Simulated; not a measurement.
# BSiH₂ (quartet): correlated methods under varied settings

Aim: run BSiH₂ (quartet) at one geometry under a spread of methods and options, and see what each costs and gives.

Computed with an electronic-structure code, Gaussian basis. Level: the settings change from run to run.

23 further runs of the same task are left out: 12 that didn't finish, 11 set aside as unsound or not needed.

### 1 The geometry

The geometry is a PBE0/def2-TZVP stationary point (not a proven minimum).

4 atoms, charge 0, spin multiplicity 4.

Atoms are counted from 1 here; the program's logs count them from 0.

Bond lengths: Si1–B2 1.993 Å, B2–H3 1.191 Å, B2–H4 1.191 Å. Angles: Si1–B2–H3 115.4°, Si1–B2–H4 115.4°, H3–B2–H4 129.2°.

### 2 MP2 on ROHF/6-31G

Contents of in.yaml:

```yaml
crystal:
  periodic: [false, false, false]
  atoms:
    - {symbol: Si, position_ang: [0.000000, 0.000000, 0.649966]}
    - {symbol: B, position_ang: [0.000000, 0.000000, -1.342837]}
    - {symbol: H, position_ang: [0.000000, -1.075954, -1.853888]}
    - {symbol: H, position_ang: [0.000000, 1.075954, -1.853888]}
basis:
  gaussian: {orbitals: 6-31G}
magnetization: {spin_polarized: false, initial_magnetization: 3}
correlation: {method: mp2, electrons: all}
```

Launch:

```sh
$ dft run in.yaml --threads 1 --pin off --events-out ev --progress --plain --max-ram 2393MiB
```

What it wrote:

```text
Functional definition: HF
  name "HF"
  cite "Fock, Z. Phys. 61, 126 (1930) doi:10.1007/BF01340294"
  parent pbe
  exchange = exact_x
  correlation = 0
330 factors; integrals over basis functions are off by at most 2.5e-4 eV
mean field evaluation 1: about -8560.1906 eV, gradient 8.9e0 eV
mean field evaluation 2: about -8560.1899 eV, gradient 8.9e0 eV
mean field evaluation 4: about -8561.1207 eV, gradient 1.3e0 eV
mean field evaluation 8: about -8561.2689 eV, gradient 1.0e-1 eV
mean field -8561.26896620 eV, -314.6208314713 hartree, gradient 2.6e-6 eV, S^2 3.750000; 0 other end points of the search recorded, 0 dependent functions left out
mean field evaluation 16: about -8560.9115 eV, gradient 2.7e0 eV
reference -8561.26896620 eV, -314.6208314713 hartree; 12, 9 occupied and 14, 17 virtual orbitals, 330 factors
second order -2.09569622 eV of doubles, -0.01153798 eV of singles
Total energy: -8563.37620040 eV, -314.6982709000 hartree
```

Run time: 0.24 s. Hardware: 1 thread of Intel Xeon Platinum 8375C at 2.90GHz, shared host.

### 3 CCSD/6-31G

in.yaml, as its differences from that of step 2:

```diff
@@ -9,3 +9,5 @@
   gaussian: {orbitals: 6-31G}
-magnetization: {spin_polarized: false, initial_magnetization: 3}
-correlation: {method: mp2, electrons: all}
+magnetization: {spin_polarized: true, initial_magnetization: 3}
+hamiltonian: {xc: {name: r2SCAN}}
+correlation: {method: ccsd, electrons: valence}
+output: {forces: true}
```

Same command.

What it wrote, cut to the lines that bear on the results:

```text
Functional definition: r2SCAN
  name "r2SCAN"
  cite "Furness, Kaplan, Ning, Perdew & Sun, J. Phys. Chem. Lett. 11, 8208 (2020) doi:10.1021/acs.jpclett.0c02405"
  cite "Furness, Kaplan, Ning, Perdew & Sun, J. Phys. Chem. Lett. 11, 9248 (2020) doi:10.1021/acs.jpclett.0c03077"
  parent r2scan
[...]
330 factors; integrals over basis functions are off by at most 2.5e-4 eV
[...]
mean field -8579.98276297 eV, -315.3085508179 hartree, gradient 9.8e-6 eV, S^2 3.751639; 0 other end points of the search recorded, 0 dependent functions left out
6 core orbitals not correlated: weight in the atoms' cores, before any rotation towards them, 1.000 or more for the frozen orbitals, at most 0.000 for the correlated occupied ones
reference -8560.97915153 eV, -314.6101809787 hartree; 6, 3 occupied and 14, 17 virtual orbitals, 330 factors
second order -2.20790662 eV of doubles, -0.12874951 eV of singles
cycle   1  -2.68113278 eV  change   -3.5e-1 eV  update   5.9e-2
[...]
cycle  12  -2.86891445 eV  change   -4.1e-7 eV  update   6.3e-7
[...]
Total energy: -8563.84806598 eV, -314.7156116400 hartree
Atom 0 at     0.000000     0.000000     0.649966 Å, force     0.000000     0.000000     0.719075 eV/Å
Atom 1 at     0.000000     0.000000    -1.342837 Å, force     0.000000    -0.000000    -0.214785 eV/Å
Atom 2 at     0.000000    -1.075954    -1.853888 Å, force    -0.000000    -0.064316    -0.252145 eV/Å
Atom 3 at     0.000000     1.075954    -1.853888 Å, force     0.000000     0.064316    -0.252145 eV/Å
Dipole moment:    -0.000000    -0.000000     0.066916 e Å
```

Run time: 3.7 s. Hardware: 1 thread of Intel Xeon Platinum 8375C at 2.90GHz, shared host.

From the report: ⟨S²⟩ of the determinant 3.752 (pure quartet: 3.75); correlation -2.8689 eV; T1 0.023; largest double amplitude 0.10. The orbitals are Kohn-Sham ones, so correlation energy and T1 don't compare with those on Hartree-Fock orbitals.

### 4 NEVPT4(SD)(3,4)/6-31G*

Contents of in.yaml:

```yaml
crystal:
  periodic: [false, false, false]
  atoms:
    - {symbol: Si, position_ang: [0.000000, 0.000000, 0.649966]}
    - {symbol: B, position_ang: [0.000000, 0.000000, -1.342837]}
    - {symbol: H, position_ang: [0.000000, -1.075954, -1.853888]}
    - {symbol: H, position_ang: [0.000000, 1.075954, -1.853888]}
basis:
  gaussian: {orbitals: "6-31G*"}
magnetization: {spin_polarized: false, initial_magnetization: 3}
correlation: {method: fic_nevpt4_sd, electrons: valence, active_space: {window: {electrons: 3, orbitals: 4}}}
accuracy: high
```

Same command.

What it wrote:

```text
Functional definition: HF
  name "HF"
  cite "Fock, Z. Phys. 61, 126 (1930) doi:10.1007/BF01340294"
  parent pbe
  exchange = exact_x
  correlation = 0
748 factors; integrals over basis functions are off by at most 3.9e-9 eV
mean field evaluation 1: about -8560.6416 eV, gradient 9.7e0 eV
mean field evaluation 2: about -8560.6691 eV, gradient 9.7e0 eV
mean field evaluation 4: about -8561.6360 eV, gradient 1.1e0 eV
mean field evaluation 8: about -8561.7246 eV, gradient 7.1e-1 eV
mean field evaluation 16: about -8561.7776 eV, gradient 9.2e-6 eV
mean field -8561.77755583 eV, -314.6395217953 hartree, gradient 1.8e-8 eV, S^2 3.750000; 0 other end points of the search recorded, 0 dependent functions left out
reference -8561.77755583 eV, -314.6395217953 hartree; 12, 9 occupied and 26, 29 virtual orbitals, 748 factors
state -8561.77755583 eV, -314.6395217953 hartree
state -8561.77755583 eV, -314.6395217953 hartree; corrected -8565.78242527 eV, -314.7866980328 hartree
WARN: 1 active orbitals are nearly empty or full. The corrections depend on them more than the energy does, and are more stable in an active space without them
Total energy: -8565.78242527 eV, -314.7866980328 hartree
```

Wall time 2.1 s (1 thread of Intel Xeon Platinum 8375C at 2.90GHz, shared host).

From the report: 2 determinants; active occupations 1.00, 1.00, 1.00, 0.00. The report marks this result as in doubt.

### 5 CASCI(7,7)/6-31G

in.yaml, as its differences from that of step 4:

```diff
@@ -8,5 +8,5 @@
 basis:
-  gaussian: {orbitals: "6-31G*"}
+  gaussian: {orbitals: 6-31G}
 magnetization: {spin_polarized: false, initial_magnetization: 3}
-correlation: {method: fic_nevpt4_sd, electrons: valence, active_space: {window: {electrons: 3, orbitals: 4}}}
-accuracy: high
+correlation: {active_space: {window: {electrons: 7, orbitals: 7}, fixed_orbitals: true, states: [{multiplicity: 4, weights: [1, 0.5, 1, 0.5]}, {multiplicity: 6, weights: [1]}], root: 1}}
+output: {forces: true}
```

The command is unchanged.

What it wrote, cut to the lines that bear on the results:

```text
Functional definition: HF
  name "HF"
  cite "Fock, Z. Phys. 61, 126 (1930) doi:10.1007/BF01340294"
  parent pbe
[...]
566 factors; integrals over basis functions are off by at most 1.8e-7 eV
[...]
mean field -8561.26900776 eV, -314.6208329986 hartree, gradient 2.3e-6 eV, S^2 3.750000; 0 other end points of the search recorded, 0 dependent functions left out
reference -8561.26900776 eV, -314.6208329986 hartree; 12, 9 occupied and 14, 17 virtual orbitals, 566 factors
state -8561.56959843 eV, -314.6318795018 hartree
state -8558.52015192 eV, -314.5198144099 hartree
state -8557.78730200 eV, -314.4928826718 hartree
state -8556.72392609 eV, -314.4538043281 hartree
state -8554.82374169 eV, -314.3839738393 hartree
[...]
Total energy: -8558.52015192 eV, -314.5198144099 hartree
Atom 0 at     0.000000     0.000000     0.649966 Å, force     0.000000    -0.000000     2.518802 eV/Å
Atom 1 at     0.000000     0.000000    -1.342837 Å, force    -0.000000     0.000000    -3.566279 eV/Å
Atom 2 at     0.000000    -1.075954    -1.853888 Å, force    -0.000000     0.046805     0.523738 eV/Å
Atom 3 at     0.000000     1.075954    -1.853888 Å, force     0.000000    -0.046805     0.523738 eV/Å
Dipole moment:     0.000000    -0.000000     0.692009 e Å
```

Wall time 0.73 s (1 thread of Intel Xeon Platinum 8375C at 2.90GHz, shared host).


### 6 CCSDT(Q) on ROHF/6-31G

Contents of in.yaml:

```yaml
crystal:
  periodic: [false, false, false]
  atoms:
    - {symbol: Si, position_ang: [0.000000, 0.000000, 0.649966]}
    - {symbol: B, position_ang: [0.000000, 0.000000, -1.342837]}
    - {symbol: H, position_ang: [0.000000, -1.075954, -1.853888]}
    - {symbol: H, position_ang: [0.000000, 1.075954, -1.853888]}
basis:
  gaussian: {orbitals: 6-31G, fitting: {mean_field: def2-universal-jkfit}}
magnetization: {spin_polarized: false, initial_magnetization: 3}
correlation: {method: ccsdt_q, electrons: valence}
accuracy: high
scf: {omitted_lower_state_checks: [cluster_reference]}
output: {forces: true}
```

Same command.

What it wrote, cut to the lines that bear on the results:

```text
Functional definition: HF
  name "HF"
  cite "Fock, Z. Phys. 61, 126 (1930) doi:10.1007/BF01340294"
  parent pbe
[...]
239 factors; integrals over basis functions are off by at most 4.8e-2 eV
[...]
mean field -8561.26893857 eV, -314.6208304559 hartree, gradient 1.8e-8 eV, S^2 3.750000; 0 other end points of the search recorded, 0 dependent functions left out
6 core orbitals not correlated: weight in the atoms' cores, before any rotation towards them, 1.000 or more for the frozen orbitals, at most 0.000 for the correlated occupied ones
reference -8561.26893857 eV, -314.6208304559 hartree; 6, 3 occupied and 14, 17 virtual orbitals, 239 factors
second order -1.96521831 eV of doubles, -0.01141204 eV of singles
cycle   1  -2.37414501 eV  change   -4.0e-1 eV  update   6.9e-2
[...]
cycle  22  -2.72104866 eV  change   9.1e-11 eV  update  5.6e-10
perturbative correction -0.00178121 eV, -0.0000654582 hartree
[...]
Total energy: -8563.99176843 eV, -314.7208926078 hartree
Atom 0 at     0.000000     0.000000     0.649966 Å, force     0.000000    -0.000000     0.787277 eV/Å
Atom 1 at     0.000000     0.000000    -1.342837 Å, force    -0.000000     0.000000    -0.270146 eV/Å
Atom 2 at     0.000000    -1.075954    -1.853888 Å, force    -0.000000    -0.105270    -0.258565 eV/Å
Atom 3 at     0.000000     1.075954    -1.853888 Å, force     0.000000     0.105270    -0.258565 eV/Å
Dipole moment:     0.000000    -0.000000     0.065566 e Å
Checks for a lower state left out: cluster_reference
```

Run time: 22 s. Hardware: 1 thread of Intel Xeon Platinum 8375C at 2.90GHz, shared host; peak memory 0.28 GiB.

From the report: correlation -2.7228 eV; T1 0.037; largest double amplitude 0.11.

### 7 NEVPT2(5,4)/6-31G

Contents of in.yaml:

```yaml
crystal:
  periodic: [false, false, false]
  atoms:
    - {symbol: Si, position_ang: [0.000000, 0.000000, 0.649966]}
    - {symbol: B, position_ang: [0.000000, 0.000000, -1.342837]}
    - {symbol: H, position_ang: [0.000000, -1.075954, -1.853888]}
    - {symbol: H, position_ang: [0.000000, 1.075954, -1.853888]}
basis:
  gaussian: {orbitals: 6-31G}
magnetization: {spin_polarized: false, initial_magnetization: 3}
correlation: {method: sc_nevpt2, electrons: valence, active_space: {window: {electrons: 5, orbitals: 4}}}
```

The command is unchanged.

What it wrote:

```text
Functional definition: HF
  name "HF"
  cite "Fock, Z. Phys. 61, 126 (1930) doi:10.1007/BF01340294"
  parent pbe
  exchange = exact_x
  correlation = 0
330 factors; integrals over basis functions are off by at most 2.5e-4 eV
mean field evaluation 1: about -8560.1906 eV, gradient 8.9e0 eV
mean field evaluation 2: about -8560.1899 eV, gradient 8.9e0 eV
mean field evaluation 4: about -8561.1207 eV, gradient 1.3e0 eV
mean field evaluation 8: about -8561.2689 eV, gradient 1.0e-1 eV
mean field -8561.26896620 eV, -314.6208314713 hartree, gradient 2.6e-6 eV, S^2 3.750000; 0 other end points of the search recorded, 0 dependent functions left out
reference -8561.26896620 eV, -314.6208314713 hartree; 12, 9 occupied and 14, 17 virtual orbitals, 330 factors
state -8561.26896620 eV, -314.6208314713 hartree
state -8561.26896620 eV, -314.6208314713 hartree; corrected -8563.19484483 eV, -314.6916062057 hartree
WARN: 1 active orbitals are nearly empty or full. The corrections depend on them more than the energy does, and are more stable in an active space without them
Total energy: -8563.19484483 eV, -314.6916062057 hartree
```

Run time: 0.45 s. Hardware: 1 thread of Intel Xeon Platinum 8375C at 2.90GHz, shared host.

From the report: 2 determinants; active occupations 2.00, 1.00, 1.00, 1.00. The report marks this result as in doubt.

### 8 MP2 on UHF/6-31++G**

Contents of in.yaml:

```yaml
crystal:
  periodic: [false, false, false]
  atoms:
    - {symbol: Si, position_ang: [0.000000, 0.000000, 0.649966]}
    - {symbol: B, position_ang: [0.000000, 0.000000, -1.342837]}
    - {symbol: H, position_ang: [0.000000, -1.075954, -1.853888]}
    - {symbol: H, position_ang: [0.000000, 1.075954, -1.853888]}
basis:
  gaussian: {orbitals: "6-31++G**"}
magnetization: {spin_polarized: true, initial_magnetization: 3}
correlation: {method: mp2, electrons: valence}
```

Same command.

What it wrote:

```text
Functional definition: HF
  name "HF"
  cite "Fock, Z. Phys. 61, 126 (1930) doi:10.1007/BF01340294"
  parent pbe
  exchange = exact_x
  correlation = 0
471 factors; integrals over basis functions are off by at most 1.5e-3 eV
mean field evaluation 1: about -8560.3551 eV, gradient 1.0e1 eV
mean field evaluation 2: about -8560.3971 eV, gradient 1.0e1 eV
mean field evaluation 4: about -8561.6632 eV, gradient 1.7e0 eV
mean field evaluation 8: about -8561.8611 eV, gradient 4.6e-1 eV
mean field evaluation 16: about -8561.8856 eV, gradient 1.7e-6 eV
mean field -8561.88555126 eV, -314.6434905545 hartree, gradient 1.7e-6 eV, S^2 3.752588; 0 other end points of the search recorded, 0 dependent functions left out
6 core orbitals not correlated: weight in the atoms' cores, before any rotation towards them, 1.000 or more for the frozen orbitals, at most 0.000 for the correlated occupied ones
reference -8561.88555126 eV, -314.6434905545 hartree; 6, 3 occupied and 42, 45 virtual orbitals, 471 factors
second order -3.55494775 eV of doubles, -0.00000000 eV of singles
Total energy: -8565.44049901 eV, -314.7741324745 hartree
```

Run time: 0.49 s. Hardware: 1 thread of Intel Xeon Platinum 8375C at 2.90GHz, shared host.

From the report: ⟨S²⟩ of the determinant 3.753 (pure quartet: 3.75).

### 9 BCCD on ROHF/6-31G*

in.yaml, as its differences from that of step 8:

```diff
@@ -8,4 +8,5 @@
 basis:
-  gaussian: {orbitals: "6-31++G**"}
-magnetization: {spin_polarized: true, initial_magnetization: 3}
-correlation: {method: mp2, electrons: valence}
+  gaussian: {orbitals: "6-31G*"}
+magnetization: {spin_polarized: false, initial_magnetization: 3}
+correlation: {method: bccd, electrons: valence, diis_vectors: 12}
+output: {forces: true}
```

Launched as before.

What it wrote, cut to the lines that bear on the results:

```text
Functional definition: HF
  name "HF"
  cite "Fock, Z. Phys. 61, 126 (1930) doi:10.1007/BF01340294"
  parent pbe
[...]
370 factors; integrals over basis functions are off by at most 9.6e-4 eV
[...]
mean field -8561.77753873 eV, -314.6395211672 hartree, gradient 2.6e-6 eV, S^2 3.750000; 1 other end points of the search recorded, 0 dependent functions left out
[...]
determinant -8561.77753873 eV, -314.6395211672 hartree, with singles and doubles -8565.81484131 eV, -314.7878893004 hartree
determinant -8559.29342090 eV, -314.5482315205 hartree, with singles and doubles -8563.54169161 eV, -314.7043525897 hartree
6 core orbitals not correlated: weight in the atoms' cores, before any rotation towards them, 1.000 or more for the frozen orbitals, at most 0.000 for the correlated occupied ones
reference -8561.77753873 eV, -314.6395211672 hartree; 6, 3 occupied and 26, 29 virtual orbitals, 370 factors
second order -3.19680335 eV of doubles, -0.01682250 eV of singles
cycle   1  -4.04248175 eV  change   -5.2e-3 eV  update   1.4e-2
[...]
cycle  12  -4.03644429 eV  change    2.3e-8 eV  update   4.6e-7
[...]
Total energy: -8565.81398302 eV, -314.7878577588 hartree
Atom 0 at     0.000000     0.000000     0.649966 Å, force    -0.000000     0.000000     0.205619 eV/Å
Atom 1 at     0.000000     0.000000    -1.342837 Å, force     0.000000    -0.000000     0.005855 eV/Å
Atom 2 at     0.000000    -1.075954    -1.853888 Å, force     0.000000     0.046500    -0.105737 eV/Å
Atom 3 at     0.000000     1.075954    -1.853888 Å, force     0.000000    -0.046500    -0.105737 eV/Å
Dipole moment:    -0.000000     0.000000     0.007138 e Å
```

It took 2.7 s on 1 thread of Intel Xeon Platinum 8375C at 2.90GHz, shared host.

From the report: correlation -4.0364 eV; largest double amplitude 0.09.

### 10 BCCD(T) on UHF/6-31G

in.yaml, as its differences from that of step 9:

```diff
@@ -8,5 +8,6 @@
 basis:
-  gaussian: {orbitals: "6-31G*"}
-magnetization: {spin_polarized: false, initial_magnetization: 3}
-correlation: {method: bccd, electrons: valence, diis_vectors: 12}
+  gaussian: {orbitals: 6-31G}
+magnetization: {spin_polarized: true, initial_magnetization: 3}
+correlation: {method: bccd_t, electrons: outside_noble_gas}
+scf: {lower_state_search: light}
 output: {forces: true}
```

The command is unchanged.

What it wrote, cut to the lines that bear on the results:

```text
Functional definition: HF
  name "HF"
  cite "Fock, Z. Phys. 61, 126 (1930) doi:10.1007/BF01340294"
  parent pbe
[...]
330 factors; integrals over basis functions are off by at most 2.5e-4 eV
[...]
mean field -8561.28616273 eV, -314.6214634320 hartree, gradient 2.9e-6 eV, S^2 3.751864; 1 other end points of the search recorded, 0 dependent functions left out
determinant -8561.28616273 eV, -314.6214634320 hartree, with singles and doubles -8563.90096226 eV, -314.7175555426 hartree
determinant -8558.84712828 eV, -314.5318305692 hartree, with singles and doubles -8561.44851097 eV, -314.6274296200 hartree
6 core orbitals not correlated: weight in the atoms' cores, before any rotation towards them, 1.000 or more for the frozen orbitals, at most 0.000 for the correlated occupied ones
reference -8561.28616273 eV, -314.6214634320 hartree; 6, 3 occupied and 14, 17 virtual orbitals, 330 factors
second order -1.96173304 eV of doubles, -0.00000000 eV of singles
cycle   1  -2.61315740 eV  change    1.6e-3 eV  update   1.2e-2
[...]
cycle  10  -2.60680693 eV  change    6.0e-7 eV  update   1.7e-6
perturbative correction -0.07572538 eV, -0.0027828563 hartree
[...]
Total energy: -8563.96869503 eV, -314.7200446760 hartree
Atom 0 at     0.000000     0.000000     0.649966 Å, force    -0.000000     0.000000     0.767585 eV/Å
Atom 1 at     0.000000     0.000000    -1.342837 Å, force    -0.000000     0.000000    -0.251803 eV/Å
Atom 2 at     0.000000    -1.075954    -1.853888 Å, force    -0.000000    -0.097220    -0.257891 eV/Å
Atom 3 at     0.000000     1.075954    -1.853888 Å, force     0.000000     0.097220    -0.257891 eV/Å
Dipole moment:     0.000000    -0.000000     0.066176 e Å
```

It took 1.3 s on 1 thread of Intel Xeon Platinum 8375C at 2.90GHz, shared host.

From the report: ⟨S²⟩ of the determinant 3.752 (pure quartet: 3.75); correlation -2.6825 eV; largest double amplitude 0.10.

### 11 All runs side by side

Where basis and cores are those of an earlier FCI/6-31G run (-8563.9927 eV), and the state is the same kind, the miss against it is given. † marks a result that the program doubts.

| level | correlated | functions | energy (eV) | from FCI (meV) | time |
| --- | --- | --- | --- | --- | --- |
| MP2 on ROHF/6-31G | all | 26 | -8563.3762 |  | 0.24 s |
| CCSD/6-31G (on r2SCAN orbitals) | valence | 26 | -8563.8481 | 144.6 | 3.7 s |
| NEVPT4(SD)(3,4)/6-31G* † | valence | 38 | -8565.7824 |  | 2.1 s |
| CASCI(7,7)/6-31G (excited root 1 of an average) |  | 26 | -8558.5202 |  | 0.73 s |
| CCSDT(Q) on ROHF/6-31G | valence | 26 | -8563.9918 | 0.9 | 22 s |
| NEVPT2(5,4)/6-31G † | valence | 26 | -8563.1948 |  | 0.45 s |
| MP2 on UHF/6-31++G** | valence | 54 | -8565.4405 |  | 0.49 s |
| BCCD on ROHF/6-31G* | valence | 38 | -8565.8140 |  | 2.7 s |
| BCCD(T) on UHF/6-31G | outside noble gas | 26 | -8563.9687 | 24.0 | 1.3 s |

### 12 What came out

| quantity | value |
| --- | --- |
| runs | 9 |
| quickest | MP2 on ROHF/6-31G, 0.24 s |
| slowest | CCSDT(Q) on ROHF/6-31G, 22 s |

What this shows: Total energies in different bases, with other cores or another treatment of relativity can't be set against each other. CCSDT(Q) on ROHF/6-31G took 90 times as long as MP2 on ROHF/6-31G; the jobs differ in more than the method. Among the correlated runs with a miss given, it spans +1 to +145 meV. Cores frozen from Kohn-Sham orbitals shift the total energy.
